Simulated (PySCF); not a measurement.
Level of theory: r2SCAN-D4/def2-TZVP run with PySCF 2.14.0.

```python
import json, numpy as np
from pyscf import gto, dft
from fastk import lowrank_exchange
atoms = """
C     -0.984977     0.031272     0.031729
Si     0.884108    -0.028037    -0.028479
H     -1.328827     0.665805     0.851558
H     -1.392628     0.432234    -0.898880
H     -1.402274    -0.967135     0.180162
H      1.433874    -0.574397     1.240345
H      1.446995     1.333192    -0.230678
H      1.346906    -0.892879    -1.145858
"""
def scf(charge, spin, dm0=None):
    mol = gto.M(atom=atoms, basis='def2-tzvp', ecp={}, charge=charge, spin=spin, verbose=4, max_memory=15120)
    mf = dft.KS(mol, xc='r2scan').density_fit(auxbasis="def2-universal-jkfit")
    mf.disp = 'd4'
    mf.grids.level = 4
    mf.conv_tol = 1e-8
    mf.max_cycle = 60
    mf.kernel(dm0)
    if not mf.converged:
        mf = mf.newton().run(mf.mo_coeff, mf.mo_occ).undo_soscf()
    return mf
mf = scf(0, 0)
lowrank_exchange(mf)  # same exchange matrices as the stock routine, built faster for response steps
e, occ = np.ravel(mf.mo_energy), np.ravel(mf.mo_occ)
ev = 27.211386245988
occupied, empty = np.sort(e[occ > 0]) * ev, np.sort(e[occ == 0]) * ev
print("highest occupied levels (eV):", np.round(occupied[-6:], 3))
print("lowest empty levels (eV):", np.round(empty[:6], 3))
res = dict(converged=bool(mf.converged), energy=mf.e_tot, dispersion=float(mf.get_dispersion()) if mf.do_disp() else 0.0, nlc=bool(mf.do_nlc()), nao=mf.mol.nao, cycles=mf.cycles,
           occupied=occupied[-8:].tolist(), empty=empty[:8].tolist(), dipole=mf.dip_moment().tolist(), s2=float(mf.spin_square()[0]),
           mulliken=mf.mulliken_pop(verbose=3)[1].tolist(), meta_lowdin=mf.mulliken_meta(verbose=3)[1].tolist())
mf.grids = dft.gen_grid.Grids(mf.mol).set(level=2).build()  # coarser grid for the response steps
res["stable_to_uks"] = bool(mf.stability(internal=False, external=True, return_status=True)[3])
for singlet, n in ((True, 6), (False, 3)):
    td = mf.TDA(); td.singlet = singlet; td.nstates = n; td.conv_tol = 1e-4; td.kernel(); td.analyze(verbose=3)
    res["singlets" if singlet else "triplets"] = dict(e=(td.e * ev).tolist(), converged=np.ravel(td.converged).tolist(), f=td.oscillator_strength().tolist() if singlet else None)
json.dump(res, open("result.json", "w"))
```

Output (fastk is a local helper that only speeds up exchange builds; the second block of atomic charges is the meta-Löwdin one):

```
nuclear repulsion = 62.8524794527634
number of shells = 48
number of NR pGTOs = 157
number of NR cGTOs = 104
basis = def2-tzvp
ecp = {}

******** <class 'pyscf.df.df_jk.DFRKS'> ********
method = DFRKS
initial guess = minao
damping factor = 0
level_shift factor = 0
DIIS = <class 'pyscf.scf.diis.CDIIS'>
diis_start_cycle = 1
diis_space = 8
diis_damp = 0
SCF conv_tol = 1e-08
SCF conv_tol_grad = None
SCF max_cycles = 60
direct_scf = False
XC library pyscf.dft.libxc version 7.1.2
    S. Lehtola, C. Steigemann, M. J. T. Oliveira, and M. A. L. Marques,  SoftwareX 7, 1–5 (2018)
XC functionals = r2scan
    J. W. Furness, A. D. Kaplan, J. Ning, J. P. Perdew, and J. Sun,  J. Phys. Chem. Lett. 11, 8208–8215 (2020)
    J. W. Furness, A. D. Kaplan, J. Ning, J. P. Perdew, and J. Sun,  J. Phys. Chem. Lett. 11, 9248–9248 (2020)
    J. W. Furness, A. D. Kaplan, J. Ning, J. P. Perdew, and J. Sun,  J. Phys. Chem. Lett. 11, 8208–8215 (2020)
    J. W. Furness, A. D. Kaplan, J. Ning, J. P. Perdew, and J. Sun,  J. Phys. Chem. Lett. 11, 9248–9248 (2020)
radial grids:
    Treutler-Ahlrichs [JCP 102, 346 (1995); DOI:10.1063/1.469408] (M4) radial grids

becke partition: Becke, JCP 88, 2547 (1988); DOI:10.1063/1.454033
grids dens level: 4
symmetrized grids: False
small_rho_cutoff = 0
Initial guess from minao.
tot grids = 151776
Calc dispersion correction with DFTD4.
Parameters: xc=r2scan, atm=True
init E= -330.915250905072
  HOMO = -0.361103144504269  LUMO = -0.025414133969786  gap/eV = 9.13456
cycle= 1 E= -331.136061907934  delta_E= -0.221  |g|= 0.38  |ddm|= 1.83
  HOMO = -0.234942720177425  LUMO = 0.03987531792243  gap/eV = 7.47818
cycle= 2 E= -331.104681719686  delta_E= 0.0314  |g|= 0.498  |ddm|= 0.551
  HOMO = -0.300121177986997  LUMO = 0.0207781988110227  gap/eV = 8.73212
cycle= 3 E= -331.17186950884  delta_E= -0.0672  |g|= 0.0342  |ddm|= 0.339
  HOMO = -0.300996041622883  LUMO = 0.0183014625968916  gap/eV = 8.68853
cycle= 4 E= -331.172260330634  delta_E= -0.000391  |g|= 0.00632  |ddm|= 0.0349
  HOMO = -0.301923669630259  LUMO = 0.0183460035664638  gap/eV = 8.71498
cycle= 5 E= -331.172274178947  delta_E= -1.38e-05  |g|= 0.000871  |ddm|= 0.00561
  HOMO = -0.301808025558579  LUMO = 0.0184270287274302  gap/eV = 8.71404
cycle= 6 E= -331.172274401596  delta_E= -2.23e-07  |g|= 0.000346  |ddm|= 0.00122
  HOMO = -0.301857038841258  LUMO = 0.0183851467261817  gap/eV = 8.71423
cycle= 7 E= -331.172274440814  delta_E= -3.92e-08  |g|= 6.81e-05  |ddm|= 0.000388
  HOMO = -0.301855011540146  LUMO = 0.0183891391219397  gap/eV = 8.71429
cycle= 8 E= -331.172274441981  delta_E= -1.17e-09  |g|= 9.95e-06  |ddm|= 6.66e-05
  HOMO = -0.301856761335066  LUMO = 0.0183881418121068  gap/eV = 8.71431
Extra cycle  E= -331.172274441991  delta_E= -9.95e-12  |g|= 6.07e-06  |ddm|= 1.17e-05
converged SCF energy = -331.172274441991
highest occupied levels (eV): [-13.188 -10.457 -10.457  -8.343  -8.343  -8.214]
lowest empty levels (eV): [0.5   1.312 1.312 1.948 2.732 2.756]
Calc dispersion correction with DFTD4.
Parameters: xc=r2scan, atm=True
Dipole moment(X, Y, Z, Debye): -0.86323,  0.02737,  0.02782
 ** Mulliken atomic charges  **
charge of    0C =     -0.47457
charge of    1Si =      0.23787
charge of    2H =      0.12740
charge of    3H =      0.12741
charge of    4H =      0.12740
charge of    5H =     -0.04850
charge of    6H =     -0.04850
charge of    7H =     -0.04851
 ** Mulliken atomic charges  **
charge of    0C =     -0.60397
charge of    1Si =      0.50057
charge of    2H =      0.13512
charge of    3H =      0.13512
charge of    4H =      0.13512
charge of    5H =     -0.10066
charge of    6H =     -0.10066
charge of    7H =     -0.10066
tot grids = 55368
rhf_real2complex: lowest eigs of H = [0.43211253 0.46621753 0.48266917]
<class 'pyscf.df.df_jk.DFRKS'> wavefunction is stable in the real -> complex stability analysis
rhf_external: lowest eigs of H = [0.24379663 0.25996375 0.26024243]
<class 'pyscf.df.df_jk.DFRKS'> wavefunction is stable in the RHF/RKS -> UHF/UKS stability analysis

******** <class 'pyscf.tdscf.rks.TDA'> for <class 'pyscf.df.df_jk.DFRKS'> ********
nstates = 6 singlet
deg_eia_thresh = 1.000e-03
wfnsym = None
conv_tol = 0.0001
eigh lindep = 1e-12
eigh level_shift = 0
eigh max_cycle = 100

Excitation energies (eV)
[8.84806059 8.84826018 8.98474012 9.54335317 9.55201182 9.55213767]

** Singlet excitation energies and oscillator strengths **
Excited State   1:      8.84806 eV    140.13 nm  f=0.0030
Excited State   2:      8.84826 eV    140.12 nm  f=0.0030
Excited State   3:      8.98474 eV    137.99 nm  f=0.1987
Excited State   4:      9.54335 eV    129.92 nm  f=0.0000
Excited State   5:      9.55201 eV    129.80 nm  f=0.0000
Excited State   6:      9.55214 eV    129.80 nm  f=0.0000

******** <class 'pyscf.tdscf.rks.TDA'> for <class 'pyscf.df.df_jk.DFRKS'> ********
nstates = 3 triplet
deg_eia_thresh = 1.000e-03
wfnsym = None
conv_tol = 0.0001
eigh lindep = 1e-12
eigh level_shift = 0
eigh max_cycle = 100

Excitation energies (eV)
[8.02843568 8.21639286 8.21859835]

** Triplet excitation energies and oscillator strengths **
Excited State   1:      8.02844 eV    154.43 nm  f=0.0000
Excited State   2:      8.21639 eV    150.90 nm  f=0.0000
Excited State   3:      8.21860 eV    150.86 nm  f=0.0000
```

Cost: around 3 core-minutes (rough).
